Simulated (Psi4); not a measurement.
# C2H3N (acetonitrile) at M06-2X/def2-TZVP, part 2 of 2

Psi4 1.11. Earlier steps stand in the parts before.

## Step 3: The distorted shape

Input file c2h3n.xyz:

```xyz
6
C2H3N
C     -0.698877     0.834063    -0.533050
C      0.554920    -0.662210     0.423280
N      1.217610    -1.453160     0.928690
H     -0.301817     1.081523    -1.518610
H     -1.714957     0.453813    -0.648000
H     -0.728627     1.741013     0.072570
```

Input file job.py:

```python
import psi4

psi4.set_memory(2200000000)
psi4.set_num_threads(1)
psi4.core.set_output_file('psi4.out', False)

with open('c2h3n.xyz') as f:
    atoms = ''.join(f.readlines()[2:])
geom = psi4.geometry('0 1\n' + atoms + 'symmetry c1\nno_reorient\nno_com')

psi4.set_options({
    'basis': 'def2-TZVP',
    'reference': 'rks',
    'puream': True,
    'e_convergence': 1e-09,
    'd_convergence': 1e-08,
    'scf_type': 'pk',
    'dft_radial_points': 99,
    'dft_spherical_points': 590,
})

energy_value, wavefunction = psi4.gradient('m06-2x', return_wfn=True)
psi4.oeprop(wavefunction, 'LOWDIN_CHARGES', 'QUADRUPOLE', 'MULLIKEN_CHARGES')
print('gradient / Eh bohr^-1')
print(energy_value.np.round(6))
print(f'energy = {wavefunction.energy():.10f} Eh')
```

The run is started by

```console
$ python job.py
```

psi4.out:

```text
gradient() will perform analytic gradient computation.

   => Loading Basis Set <=

    Name: DEF2-TZVP
    Role: ORBITAL
    Keyword: BASIS

         ---------------------------------------------------------
                                   SCF
                              RKS Reference
                        1 Threads,   2098 MiB Core
         ---------------------------------------------------------

  ==> Geometry <==

    Molecular point group: c1
    Full point group: C1

    Geometry (in Angstrom), charge = 0, multiplicity = 1:

       Center              X                  Y                   Z               Mass
    ------------   -----------------  -----------------  -----------------  -----------------
         C           -0.698877000000     0.834063000000    -0.533050000000    12.000000000000
         C            0.554920000000    -0.662210000000     0.423280000000    12.000000000000
         N            1.217610000000    -1.453160000000     0.928690000000    14.003074004430
         H           -0.301817000000     1.081523000000    -1.518610000000     1.007825032230
         H           -1.714957000000     0.453813000000    -0.648000000000     1.007825032230
         H           -0.728627000000     1.741013000000     0.072570000000     1.007825032230

  Running in c1 symmetry.

  Rotational constants: A =      5.31185  B =      0.16802  C =      0.16802 [cm^-1]
  Rotational constants: A = 159245.24925  B =   5037.06272  C =   5037.06255 [MHz]
  Nuclear repulsion =   50.784985523722156

  Charge       = 0
  Multiplicity = 1
  Electrons    = 22
  Nalpha       = 11
  Nbeta        = 11

  ==> Algorithm <==

  SCF Algorithm Type is PK.
  DIIS enabled.
  MOM disabled.
  Fractional occupation disabled.
  Guess Type is SAD.
  Energy threshold   = 1.00e-09
  Density threshold  = 1.00e-08
  Integral threshold = 1.00e-12

  ==> Primary Basis <==

  Basis Set: DEF2-TZVP
    Blend: DEF2-TZVP
    Number of shells: 45
    Number of basis functions: 111
    Number of Cartesian functions: 126
    Spherical Harmonics?: true
    Max angular momentum: 3

  ==> DFT Potential <==

   => LibXC <=

    Version 7.1.2

   => Composite Functional: M06-2X <=

    Deriv               =              1
    GGA                 =           TRUE
    Meta                =           TRUE

    Exchange Hybrid     =           TRUE
    MP2 Hybrid          =          FALSE

   => Exchange Functionals <=

    1.0000   XC_HYB_MGGA_X_M06_2X

   => Exact (HF) Exchange <=

    0.5400               HF

   => Correlation Functionals <=

    1.0000   XC_MGGA_C_M06_2X

   => LibXC Density Thresholds  <==

    XC_MGGA_C_M06_2X:  1.00E-12
    XC_HYB_MGGA_X_M06_2X:  1.00E-15

   => Molecular Quadrature <=

    Radial Scheme          =       TREUTLER
    Pruning Scheme         =           NONE
    Nuclear Scheme         =       TREUTLER

    Blocking Scheme        =         OCTREE
    BS radius alpha        =              1
    Pruning alpha          =              1
    Radial Points          =             99
    Spherical Points       =            590
    Total Points           =         336230
    Total Blocks           =           2473
    Max Points             =            256
    Max Functions          =            109
    Weights Tolerance      =       1.00E-15

  ==> Integral Setup <==

  Using in-core PK algorithm.
   Calculation information:
      Number of atoms:                   6
      Number of AO shells:              45
      Number of primitives:             78
      Number of atomic orbitals:       126
      Number of basis functions:       111

      Integral cutoff                 1.00e-12
      Number of threads:                 1

  Performing in-core PK
  Using 38644872 doubles for integral storage.
  We computed 481515 shell quartets total.
  Whereas there are 536130 unique shell quartets.

  ==> DiskJK: Disk-Based J/K Matrices <==

    J tasked:                  Yes
    K tasked:                  Yes
    wK tasked:                  No
    Memory [MiB]:             1158
    Schwarz Cutoff:          1E-12

  Cached 16.7% of DFT collocation blocks in 0.361 [GiB].

  Minimum eigenvalue in the overlap matrix is 5.2114866057E-04.
  Reciprocal condition number of the overlap matrix is 8.1663135597E-05.
    Using symmetric orthogonalization.

  ==> Pre-Iterations <==

  SCF Guess: Superposition of Atomic Densities via on-the-fly atomic UHF (no occupation information).

   -------------------------
    Irrep   Nso     Nmo
   -------------------------
     A        111     111
   -------------------------
    Total     111     111
   -------------------------

  ==> Iterations <==

                        Total Energy        Delta E     RMS |[F,P]|

   @RKS iter SAD:  -131.48030183585817   -1.31480e+02   0.00000e+00
   @RKS iter   1:  -132.46453471221818   -9.84233e-01   5.66129e-03 ADIIS/DIIS
   @RKS iter   2:  -132.32109199634942    1.43443e-01   7.59881e-03 ADIIS/DIIS
   @RKS iter   3:  -132.61903827974194   -2.97946e-01   1.62510e-03 ADIIS/DIIS
   @RKS iter   4:  -132.63388208558032   -1.48438e-02   2.20414e-04 ADIIS/DIIS
   @RKS iter   5:  -132.63413171091406   -2.49625e-04   1.16572e-04 ADIIS/DIIS
   @RKS iter   6:  -132.63421974581982   -8.80349e-05   2.06592e-05 DIIS
   @RKS iter   7:  -132.63422314765504   -3.40184e-06   5.25746e-06 DIIS
   @RKS iter   8:  -132.63422337296842   -2.25313e-07   7.23877e-07 DIIS
   @RKS iter   9:  -132.63422337919278   -6.22435e-09   9.29114e-08 DIIS
   @RKS iter  10:  -132.63422337932050   -1.27727e-10   1.89946e-08 DIIS
   @RKS iter  11:  -132.63422337932653   -6.02540e-12   2.09302e-09 DIIS
  Energy and wave function converged.

  ==> Post-Iterations <==

   Electrons on quadrature grid:
      Ntotal   =   21.9999999426 ; deviation = -5.738e-08

    Orbital Energies [Eh]
    ---------------------

    Doubly Occupied:

       1A    -14.745034     2A    -10.654810     3A    -10.587566
       4A     -1.003784     5A     -0.839113     6A     -0.531912
       7A     -0.531908     8A     -0.507511     9A     -0.413104
      10A     -0.402818    11A     -0.402818

    Virtual:

      12A     -0.069742    13A      0.061293    14A      0.084275
      15A      0.084276    16A      0.121814    17A      0.121815
      18A      0.153004    19A      0.237895    20A      0.237900
      21A      0.253306    22A      0.301389    23A      0.301394
      24A      0.348796    25A      0.398241    26A      0.448403
      27A      0.458472    28A      0.458480    29A      0.513661
      30A      0.513663    31A      0.579830    32A      0.635439
      33A      0.635442    34A      0.672527    35A      0.700111
      36A      0.700116    37A      0.770168    38A      0.934012
      39A      0.934023    40A      0.976745    41A      1.032377
      42A      1.032380    43A      1.240290    44A      1.259066
      45A      1.259071    46A      1.394869    47A      1.473507
      48A      1.473512    49A      1.486325    50A      1.494656
      51A      1.494662    52A      1.521866    53A      1.525564
      54A      1.591360    55A      1.591365    56A      1.855519
      57A      1.865537    58A      1.865553    59A      1.908796
      60A      2.016422    61A      2.073802    62A      2.073828
      63A      2.283278    64A      2.283288    65A      2.292304
      66A      2.401836    67A      2.444869    68A      2.444885
      69A      2.527554    70A      2.527565    71A      2.679911
      72A      2.680068    73A      2.783463    74A      2.808881
      75A      2.808891    76A      2.944353    77A      2.944355
      78A      3.003258    79A      3.003273    80A      3.035844
      81A      3.035875    82A      3.069520    83A      3.121528
      84A      3.121538    85A      3.254914    86A      3.285488
      87A      3.402075    88A      3.402090    89A      3.447608
      90A      3.463844    91A      3.473122    92A      3.473135
      93A      3.991548    94A      3.991559    95A      4.123930
      96A      4.124055    97A      4.193625    98A      4.372742
      99A      4.479246   100A      4.479248   101A      4.623310
     102A      4.623313   103A      4.925119   104A      4.925119
     105A      5.395263   106A      5.425466   107A      5.425467
     108A      5.798042   109A     22.029288   110A     22.468094
     111A     32.122993

    Final Occupation by Irrep:
              A
    DOCC [    11 ]
    NA   [    11 ]
    NB   [    11 ]

  @RKS Final Energy:  -132.63422337932653

   => Energetics <=

    Nuclear Repulsion Energy =             50.7849855237221561
    One-Electron Energy =                -278.2147032777149889
    Two-Electron Energy =                 103.7634465882791659
    DFT Exchange-Correlation Energy =      -8.9679522136128540
    Empirical Dispersion Energy =           0.0000000000000000
    VV10 Nonlocal Energy =                  0.0000000000000000
    Total Energy =                       -132.6342233793265279

Computation Completed

Properties will be evaluated at   0.000000,   0.000000,   0.000000 [a0]

Properties computed using the SCF density matrix

 Multipole Moments:

 ------------------------------------------------------------------------------------
     Multipole            Electronic (a.u.)      Nuclear  (a.u.)        Total (a.u.)
 ------------------------------------------------------------------------------------

 L = 1.  Multiply by 2.5417464519 to convert [e a0] to [Debye]
 Dipole X            :        -10.5295473            9.2863542           -1.2431931
 Dipole Y            :         12.5662168          -11.0825880            1.4836288
 Dipole Z            :         -8.0312087            7.0830148           -0.9481940
 Magnitude           :                                                    2.1554014

 ------------------------------------------------------------------------------------

	total time  =         23 seconds =       0.38 minutes

         ------------------------------------------------------------
                                   SCF GRAD
         ------------------------------------------------------------

  ==> Geometry <==

    Molecular point group: c1
    Full point group: C1

    Geometry (in Angstrom), charge = 0, multiplicity = 1:

       Center              X                  Y                   Z               Mass
    ------------   -----------------  -----------------  -----------------  -----------------
         C           -0.698877000000     0.834063000000    -0.533050000000    12.000000000000
         C            0.554920000000    -0.662210000000     0.423280000000    12.000000000000
         N            1.217610000000    -1.453160000000     0.928690000000    14.003074004430
         H           -0.301817000000     1.081523000000    -1.518610000000     1.007825032230
         H           -1.714957000000     0.453813000000    -0.648000000000     1.007825032230
         H           -0.728627000000     1.741013000000     0.072570000000     1.007825032230

  Nuclear repulsion =   50.784985523722156

  ==> Basis Set <==

  Basis Set: DEF2-TZVP
    Blend: DEF2-TZVP
    Number of shells: 45
    Number of basis functions: 111
    Number of Cartesian functions: 126
    Spherical Harmonics?: true
    Max angular momentum: 3

  ==> DirectJKGrad: Integral-Direct SCF Gradients <==

    Gradient:                    1
    J tasked:                  Yes
    K tasked:                  Yes
    wK tasked:                  No
    Integrals threads:           1
    Schwarz Cutoff:          1E-12

  ==> DFT Potential <==

   => LibXC <=

    Version 7.1.2

   => Composite Functional: M06-2X <=

    Deriv               =              1
    GGA                 =           TRUE
    Meta                =           TRUE

    Exchange Hybrid     =           TRUE
    MP2 Hybrid          =          FALSE

   => Exchange Functionals <=

    1.0000   XC_HYB_MGGA_X_M06_2X

   => Exact (HF) Exchange <=

    0.5400               HF

   => Correlation Functionals <=

    1.0000   XC_MGGA_C_M06_2X

   => LibXC Density Thresholds  <==

    XC_MGGA_C_M06_2X:  1.00E-12
    XC_HYB_MGGA_X_M06_2X:  1.00E-15

   => Molecular Quadrature <=

    Radial Scheme          =       TREUTLER
    Pruning Scheme         =           NONE
    Nuclear Scheme         =       TREUTLER

    Blocking Scheme        =         OCTREE
    BS radius alpha        =              1
    Pruning alpha          =              1
    Radial Points          =             99
    Spherical Points       =            590
    Total Points           =         336230
    Total Blocks           =           2473
    Max Points             =            256
    Max Functions          =            109
    Weights Tolerance      =       1.00E-15

  -Total Gradient:
     Atom            X                  Y                   Z
    ------   -----------------  -----------------  -----------------
       1       -0.020599053172     0.024587193164    -0.015701318477
       2        0.054213211738    -0.064696952409     0.041350736703
       3        0.000097506464    -0.000117771322     0.000073683463
       4       -0.012752188891     0.013442213519    -0.006548971221
       5       -0.009274126252     0.014963578847    -0.008688659538
       6       -0.011713996825     0.011806276188    -0.010460954556

	total time  =          7 seconds =       0.12 minutes

Properties will be evaluated at   0.000000,   0.000000,   0.000000 [a0]
OEProp: No title given, name of density matrix used for the following properties is 'SCF density'

 Multipole Moments:

 ------------------------------------------------------------------------------------
     Multipole            Electronic (a.u.)      Nuclear  (a.u.)        Total (a.u.)
 ------------------------------------------------------------------------------------

 L = 1.  Multiply by 2.5417464519 to convert [e a0] to [Debye]
 Dipole X            :        -10.5295473            9.2863542           -1.2431931
 Dipole Y            :         12.5662168          -11.0825880            1.4836288
 Dipole Z            :         -8.0312087            7.0830148           -0.9481940
 Magnitude           :                                                    2.1554014

 L = 2.  Multiply by 1.3450342976 to convert [e a0^2] to [Debye ang]
 Quadrupole XX       :        -81.5349964           66.8477578          -14.6872385
 Quadrupole XY       :         74.3507881          -73.0682790            1.2825092
 Quadrupole XZ       :        -47.5175907           46.6979975           -0.8195932
 Quadrupole YY       :       -107.9681440           92.8247645          -15.1433795
 Quadrupole YZ       :         56.7092061          -55.7309964            0.9782097
 Quadrupole ZZ       :        -55.4781226           41.2402712          -14.2378514
 Traceless XX        :          0.1254246           -0.1231733            0.0022513
 Traceless YY        :        -26.3077230           25.8538333           -0.4538897
 Traceless ZZ        :         26.1822984          -25.7306600            0.4516384

 ------------------------------------------------------------------------------------
  Mulliken Charges: (a.u.)
   Center  Symbol    Alpha    Beta     Spin     Total
       1     C     3.16152  3.16152  0.00000 -0.32305
       2     C     3.12272  3.12272  0.00000 -0.24543
       3     N     3.49688  3.49688  0.00000  0.00625
       4     H     0.40629  0.40629  0.00000  0.18741
       5     H     0.40629  0.40629  0.00000  0.18742
       6     H     0.40629  0.40629  0.00000  0.18741

   Total alpha = 11.00000, Total beta = 11.00000, Total charge =  0.00000

  Lowdin Charges: (a.u.)
   Center  Symbol    Alpha    Beta     Spin     Total
       1     C     3.08157  3.08157  0.00000 -0.16314
       2     C     3.10105  3.10105  0.00000 -0.20210
       3     N     3.50199  3.50199  0.00000 -0.00398
       4     H     0.43846  0.43846  0.00000  0.12307
       5     H     0.43846  0.43846  0.00000  0.12308
       6     H     0.43846  0.43846  0.00000  0.12307

  Total alpha = 11.00000, Total beta = 11.00000, Total charge =  0.00000
```

The script printed:

```text
gradient / Eh bohr^-1
[[-2.0599e-02  2.4587e-02 -1.5701e-02]
 [ 5.4213e-02 -6.4697e-02  4.1351e-02]
 [ 9.8000e-05 -1.1800e-04  7.4000e-05]
 [-1.2752e-02  1.3442e-02 -6.5490e-03]
 [-9.2740e-03  1.4964e-02 -8.6890e-03]
 [-1.1714e-02  1.1806e-02 -1.0461e-02]]
energy = -132.6342233793 Eh
```

Wall time 32 s (1 thread of Intel Xeon 6975P-C (Granite Rapids), shared host); peak memory 0.88 GiB.

## Step 4: What came out

The summary covers parts 1 to 2.

At M06-2X/def2-TZVP:

| quantity | value |
| --- | --- |
| first shape: total energy | -132.74683 Eh |
| first shape: dipole moment | 4.00 D |
| first shape: HOMO energy | -10.86 eV |
| first shape: LUMO energy | 1.45 eV |
| first shape: HOMO–LUMO gap | 12.31 eV |
| first shape: largest force on an atom | 0.723 eV/Å |
| distorted shape: total energy | -132.63422 Eh |
| distorted shape: dipole moment | 5.48 D |
| distorted shape: HOMO energy | -10.96 eV |
| distorted shape: LUMO energy | -1.90 eV |
| distorted shape: HOMO–LUMO gap | 9.06 eV |
| distorted shape: largest force on an atom | 4.833 eV/Å |
| energy change with the C1–C2 bond stretched from 1.449 to 2.174 Å | 3.064 eV |

In words: With the C1–C2 bond stretched from 1.449 to 2.174 Å the energy rises by 3.06 eV (296 kJ/mol). The first shape isn't relaxed at this level, so the change isn't measured from a minimum. The largest force (first shape) is 0.72 eV/Å: the shape isn't a stationary point for this species at this level. The measured dipole moment is 3.92 D (NIST CCCBDB); the computed value is 0.08 D (2.1 %) too high. Mulliken charges (distorted shape) run from -0.32 on C1 to +0.19 on H5.
